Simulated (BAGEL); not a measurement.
# C2H3F3 (1,1,1-trifluoroethane) at HF/6-31G(d) (density fitting with qzvpp-jkfit, spherical functions)

What is the energy change on altering one bond length of C2H3F3 (1,1,1-trifluoroethane) at HF/6-31G* (density fitting with qzvpp-jkfit, spherical functions)? 

The results are computed with BAGEL 1.2.2.

1 further run of the same task is left out (set aside as unsound or not needed).

**The experiment to reproduce.**

From NIST CCCBDB, for the gas: dipole moment 2.32 D.

How close the calculation comes is told below.

**1. The molecule**

The species is C2H3F3 (8 atoms), meant as a singlet with charge 0. As SMILES, `CC(F)(F)F`. The coordinates come from a PBE0-D4/def2-TZVP relaxation.

Bond lengths: C1–C2 1.497 Å, C2–F3 1.341 Å, C2–F4 1.341 Å, C2–F5 1.341 Å, C1–H6 1.089 Å, C1–H7 1.089 Å, C1–H8 1.089 Å. Some angles: C1–C2–F3 111.8°, C1–C2–F4 111.8°, C1–C2–F5 111.8°, F3–C2–F4 107.1°, F3–C2–F5 107.1°, F4–C2–F5 107.1°, C2–C1–H6 109.3°, C2–C1–H7 109.3°, C2–C1–H8 109.3°, H6–C1–H7 109.7°.

**2. The energy at HF/6-31G(d) (density fitting with qzvpp-jkfit, spherical functions)**

hf.json

```json
{ "bagel" : [

{
  "title" : "molecule",
  "basis" : "6-31gs.json",
  "df_basis" : "qzvpp-jkfit",
  "angstrom" : "true",
  "geometry" : [
    { "atom" : "C", "xyz" : [      -0.615400,      -0.141500,       0.471500 ] },
    { "atom" : "C", "xyz" : [       0.557600,       0.109900,      -0.423700 ] },
    { "atom" : "F", "xyz" : [       1.692800,      -0.382000,       0.093900 ] },
    { "atom" : "F", "xyz" : [       0.395200,      -0.458200,      -1.627700 ] },
    { "atom" : "F", "xyz" : [       0.754200,       1.420300,      -0.629900 ] },
    { "atom" : "H", "xyz" : [      -0.441600,       0.335800,       1.434900 ] },
    { "atom" : "H", "xyz" : [      -0.738000,      -1.214600,       0.611200 ] },
    { "atom" : "H", "xyz" : [      -1.512600,       0.273100,       0.014000 ] }
  ]
},

{
  "title" : "hf"
},

{
  "title" : "print",
  "file" : "orbitals.molden",
  "orbitals" : "true"
}

]}
```

The basis set 6-31G* is read from a file made from the Basis Set Exchange's data (not shown).

Command:

```console
$ BAGEL_NUM_THREADS=1 BAGEL hf.json > hf.out
```

What it wrote:

```text
* using 1 threads per process

  ===============================================================
  ===============================================================

  *** Geometry ***

  { "atom" : "C", "xyz" : [     -1.162937,     -0.267396,      0.891006 ] },
  { "atom" : "C", "xyz" : [      1.053711,      0.207681,     -0.800677 ] },
  { "atom" : "F", "xyz" : [      3.198928,     -0.721875,      0.177445 ] },
  { "atom" : "F", "xyz" : [      0.746820,     -0.865873,     -3.075907 ] },
  { "atom" : "F", "xyz" : [      1.425231,      2.683978,     -1.190338 ] },
  { "atom" : "H", "xyz" : [     -0.834503,      0.634570,      2.711568 ] },
  { "atom" : "H", "xyz" : [     -1.394618,     -2.295261,      1.155001 ] },
  { "atom" : "H", "xyz" : [     -2.858400,      0.516084,      0.026456 ] },

  Number of auxiliary basis functions:      435

  Since a DF basis is specified, we compute 2- and 3-index integrals:
    o Being stored without compression. Storage requirement is 0.020 GB

  Number of basis functions:       76
  Number of electrons      :       42

    * METHOD: MOLECULE                             0.16

  *** RHF ***

  === Nuclear Repulsion ===
   202.1163929879

      * DIIS with orbital gradients will be used.

  === RHF iteration (6-31gs.json) ===
      0       -375.56394367          0.02512244           0.05
      1       -375.73657028          0.01586009           0.05
      2       -375.81433567          0.00155934           0.05
      3       -375.81584725          0.00039577           0.05
      4       -375.81593882          0.00008199           0.05
      5       -375.81594506          0.00001650           0.05
      6       -375.81594532          0.00000557           0.05
      7       -375.81594534          0.00000190           0.05
      8       -375.81594534          0.00000075           0.05
      9       -375.81594534          0.00000020           0.05
     10       -375.81594534          0.00000005           0.05
     11       -375.81594534          0.00000002           0.05
     12       -375.81594534          0.00000000           0.05
    * SCF iteration converged.

    * Permanent dipole moment:
           (    0.732153,     0.156648,    -0.558909) a.u.

    * METHOD: HF                                   0.71

    * METHOD: PRINT                                0.01

  ===============================================================
```

Wall time 1 s (1 thread of Arm Neoverse V2, shared host).

**3. The distorted shape**

calc.json

```json
{ "bagel" : [

{
  "title" : "molecule",
  "basis" : "6-31gs.json",
  "df_basis" : "qzvpp-jkfit",
  "angstrom" : true,
  "geometry" : [
    { "atom" : "C", "xyz" : [      -1.201938,      -0.267208,       0.919129 ] },
    { "atom" : "C", "xyz" : [       0.557600,       0.109900,      -0.423700 ] },
    { "atom" : "F", "xyz" : [       1.692800,      -0.382000,       0.093900 ] },
    { "atom" : "F", "xyz" : [       0.395200,      -0.458200,      -1.627700 ] },
    { "atom" : "F", "xyz" : [       0.754200,       1.420300,      -0.629900 ] },
    { "atom" : "H", "xyz" : [      -1.028138,       0.210092,       1.882529 ] },
    { "atom" : "H", "xyz" : [      -1.324538,      -1.340308,       1.058829 ] },
    { "atom" : "H", "xyz" : [      -2.099138,       0.147392,       0.461629 ] }
  ]
},

{ "title" : "hf", "charge" : 0 },

{ "title" : "print", "file" : "orbitals.molden", "orbitals" : true }

]}
```

The basis set 6-31G* is read from a file made from the Basis Set Exchange's data (not shown).

Command:

```console
$ BAGEL_NUM_THREADS=1 BAGEL calc.json > calc.out
```

What it wrote:

```text
* using 1 threads per process

  ===============================================================
  ===============================================================

  *** Geometry ***

  { "atom" : "C", "xyz" : [     -2.271334,     -0.504950,      1.736902 ] },
  { "atom" : "C", "xyz" : [      1.053711,      0.207681,     -0.800677 ] },
  { "atom" : "F", "xyz" : [      3.198928,     -0.721875,      0.177445 ] },
  { "atom" : "F", "xyz" : [      0.746820,     -0.865873,     -3.075907 ] },
  { "atom" : "F", "xyz" : [      1.425231,      2.683978,     -1.190338 ] },
  { "atom" : "H", "xyz" : [     -1.942899,      0.397016,      3.557464 ] },
  { "atom" : "H", "xyz" : [     -2.503014,     -2.532815,      2.000897 ] },
  { "atom" : "H", "xyz" : [     -3.966796,      0.278531,      0.872352 ] },

  Number of auxiliary basis functions:      435

  Since a DF basis is specified, we compute 2- and 3-index integrals:
    o Being stored without compression. Storage requirement is 0.020 GB

  Number of basis functions:       76
  Number of electrons      :       42

    * METHOD: MOLECULE                             0.16

  *** RHF ***

  === Nuclear Repulsion ===
   185.8654890760

      * DIIS with orbital gradients will be used.

  === RHF iteration (6-31gs.json) ===
      0       -375.41865260          0.02679295           0.05
      1       -375.58160209          0.01870865           0.05
      2       -375.68928418          0.00147179           0.05
      3       -375.69094963          0.00035047           0.05
      4       -375.69102316          0.00008559           0.05
      5       -375.69103080          0.00003160           0.05
      6       -375.69103142          0.00000865           0.05
      7       -375.69103148          0.00000177           0.05
      8       -375.69103148          0.00000084           0.05
      9       -375.69103148          0.00000022           0.05
     10       -375.69103148          0.00000005           0.05
     11       -375.69103148          0.00000002           0.05
     12       -375.69103148          0.00000001           0.05
    * SCF iteration converged.

    * Permanent dipole moment:
           (    0.908401,     0.194420,    -0.693417) a.u.

    * METHOD: HF                                   0.70

    * METHOD: PRINT                                0.01

  ===============================================================
```

Wall time 1 s (1 thread of Arm Neoverse V2, shared host).

**4. Summary of results**

At HF/6-31G* (density fitting with qzvpp-jkfit, spherical functions):

```
                                                         quantity          value
                                        first shape: total energy  -375.81595 Eh
                                       first shape: dipole moment         2.37 D
                                         first shape: HOMO energy      -15.22 eV
                                         first shape: LUMO energy        6.68 eV
                                       first shape: HOMO–LUMO gap       21.90 eV
                                    distorted shape: total energy  -375.69103 Eh
                                   distorted shape: dipole moment         2.95 D
                                     distorted shape: HOMO energy      -11.41 eV
                                     distorted shape: LUMO energy        3.06 eV
                                   distorted shape: HOMO–LUMO gap       14.46 eV
energy change with the C1–C2 bond stretched from 1.497 to 2.245 Å       3.399 eV
```

What this shows: With the C1–C2 bond stretched from 1.497 to 2.245 Å the energy rises by 3.40 eV (328 kJ/mol). The first shape isn't relaxed at this level, so the change isn't measured from a minimum. Experiment gives 2.32 D for the dipole moment (NIST CCCBDB), so the computed value is 0.05 D (2.4 %) too high.
